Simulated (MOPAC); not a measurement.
Input for MOPAC: PM3 on C2H4 (SMILES C=C).

```
PM3 1SCF PRECISE CHARGE=0 THREADS=1
C2H4

C     -0.35515557 1    -0.46886143 1    -0.01820082 1
C      0.46626090 1     0.57046372 1     0.00286403 1
H     -1.16453212 1    -0.53940923 1    -0.73511532 1
H     -0.24691999 1    -1.28367929 1     0.68632390 1
H      1.27204872 1     0.63552487 1     0.72348020 1
H      0.36671368 1     1.39421373 1    -0.69384890 1
```

Program output:

```
*******************************************************************************
 **                                                                           **
 **                              MOPAC v23.2.5                                **
 **                                                                           **
 *******************************************************************************
 ** MOPAC's Digital Object Identifier: https://doi.org/10.5281/zenodo.6511958 **
 **                                                                           **
 ** Please cite the open-source release paper for use of this MOPAC version:  **
 ** J. E. Moussa and J. J. P. Stewart (2026)                                  **
 ** MOPAC: An open-source semiempirical molecular orbital program             **
 ** J. Open Source Softw., 11(119), 8025, https://doi.org/10.21105/joss.08025 **
 *******************************************************************************

                              PM3 CALCULATION RESULTS

 *******************************************************************************
 *  PM3        - The PM3 Hamiltonian to be used
 *
 *
 *
 *                 CHARGE ON SYSTEM = 0
 *
 *
 *
 *  PRECISE    - TIGHTER CRITERIA TO BE USED
 *  1SCF       - DO 1 SCF AND THEN STOP
 *  THREADS=1  - MULTI-THREADING NOT USED
 *  T=         - A TIME OF 172800.0 SECONDS REQUESTED
 *  DUMP=N     - RESTART FILE WRITTEN EVERY 7200.0 SECONDS REQUESTED
 *******************************************************************************
PM3 1SCF PRECISE CHARGE=0 THREADS=1
 C2H4

   ATOM   CHEMICAL          X               Y               Z
  NUMBER   SYMBOL      (ANGSTROMS)     (ANGSTROMS)     (ANGSTROMS)

     1       C         -0.35515557  *  -0.46886143  *  -0.01820082  *
     2       C          0.46626090  *   0.57046372  *   0.00286403  *
     3       H         -1.16453212  *  -0.53940923  *  -0.73511532  *
     4       H         -0.24691999  *  -1.28367929  *   0.68632390  *
     5       H          1.27204872  *   0.63552487  *   0.72348020  *
     6       H          0.36671368  *   1.39421373  *  -0.69384890  *



          CARTESIAN COORDINATES

    NO.       ATOM           X           Y           Z

     1         C         -0.3552     -0.4689     -0.0182
     2         C          0.4663      0.5705      0.0029
     3         H         -1.1645     -0.5394     -0.7351
     4         H         -0.2469     -1.2837      0.6863
     5         H          1.2720      0.6355      0.7235
     6         H          0.3667      1.3942     -0.6938

  H: (PM3): J. J. P. STEWART, J. COMP. CHEM. 10, 209 (1989).
  C: (PM3): J. J. P. STEWART, J. COMP. CHEM. 10, 209 (1989).

           Empirical Formula: C2 H4  =     6 atoms



      MOLECULAR POINT GROUP   :   D2h


      RHF CALCULATION, NO. OF DOUBLY OCCUPIED LEVELS = 6


 -------------------------------------------------------------------------------
 PM3 1SCF PRECISE CHARGE=0 THREADS=1
 C2H4



     1SCF WAS SPECIFIED, SO BFGS WAS NOT USED
     SCF FIELD WAS ACHIEVED


                              PM3 CALCULATION
                                                       MOPAC v23.2.5 Linux




          FINAL HEAT OF FORMATION =         16.87788 KCAL/MOL =      70.61705 KJ/MOL


          COSMO AREA              =         71.28 SQUARE ANGSTROMS
          COSMO VOLUME            =         53.02 CUBIC ANGSTROMS

          IONIZATION POTENTIAL    =         10.625816 EV
          HOMO LUMO ENERGIES (EV) =        -10.626  1.207
          NO. OF FILLED LEVELS    =          6
          MOLECULAR WEIGHT        =         28.0536         POINT GROUP:  D2h

          MOLECULAR DIMENSIONS (Angstroms)

            Atom       Atom       Distance
            H     6    H     4     3.07450
            H     5    H     3     2.95195
            H     6    C     1     0.00234


          SCF CALCULATIONS        =          1





   ATOM   CHEMICAL          X               Y               Z
  NUMBER   SYMBOL      (ANGSTROMS)     (ANGSTROMS)     (ANGSTROMS)

     1       C         -0.35515557  *  -0.46886143  *  -0.01820082  *
     2       C          0.46626090  *   0.57046372  *   0.00286403  *
     3       H         -1.16453212  *  -0.53940923  *  -0.73511532  *
     4       H         -0.24691999  *  -1.28367929  *   0.68632390  *
     5       H          1.27204872  *   0.63552487  *   0.72348020  *
     6       H          0.36671368  *   1.39421373  *  -0.69384890  *

                             CARTESIAN COORDINATES

   1    C       -0.355155570    -0.468861430    -0.018200820
   2    C        0.466260900     0.570463720     0.002864030
   3    H       -1.164532120    -0.539409230    -0.735115320
   4    H       -0.246919990    -1.283679290     0.686323900
   5    H        1.272048720     0.635524870     0.723480200
   6    H        0.366713680     1.394213730    -0.693848900


           Empirical Formula: C2 H4  =     6 atoms



      MOLECULAR POINT GROUP   :   D2h


                  EIGENVALUES
 -33.02097 -20.88419 -16.30155 -15.08943 -12.04251 -10.62582   1.20667   3.65355
   3.97381   4.16763   5.53752   5.68016


              NET ATOMIC CHARGES AND DIPOLE CONTRIBUTIONS

  ATOM NO.   TYPE          CHARGE      No. of ELECS.   s-Pop       p-Pop
    1          C          -0.155713        4.1557     1.18307     2.97264
    2          C          -0.156237        4.1562     1.18312     2.97311
    3          H           0.078431        0.9216     0.92157
    4          H           0.077834        0.9222     0.92217
    5          H           0.077289        0.9227     0.92271
    6          H           0.078395        0.9216     0.92160
 DIPOLE           X         Y         Z       TOTAL
 POINT-CHG.    -0.005     0.000    -0.002     0.005
 HYBRID         0.003     0.002     0.004     0.005
 SUM           -0.002     0.002     0.002     0.004


          ATOMIC ORBITAL ELECTRON POPULATIONS

     Atom    s        px        py        pz
    1  C   1.18307   0.98864   0.98075   1.00325
    2  C   1.18312   0.98902   0.98051   1.00358
    3  H   0.92157
    4  H   0.92217
    5  H   0.92271
    6  H   0.92160

 **********************
 *                    *
 * JOB ENDED NORMALLY *
 *                    *
 **********************




 == MOPAC DONE ==
```

The run finished.

Cost: very roughly 0.04 core-seconds.
